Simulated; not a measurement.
### Question
BN (zinc blende, F-43m) is relaxed with DFT-PBE with PAW potentials. What lattice parameters of the conventional cell result?

### Answer
a = 3.625 Å.

### Question
Is it a metal or does it have a gap at this level?

### Answer
A gap of 4.46 eV, indirect.

Measured, for comparison: gap (eV) 6.20 [room temperature; 300 K; as given in arXiv:1206.3780] against 4.46; a (Å) 3.593 [static lattice; 0 K; as given in Tamar Goldzak, Xiao Wang, Hong-Zhou Ye et al., The Journal of Chemical Physics (2022), arXiv:2208.04865] against 3.625. The calculation is for a static lattice.

The cell was relaxed with PBE under the symmetry of its start; phonons on a q-mesh show no instability.

Potentials: the later of the program's two PAW sets.
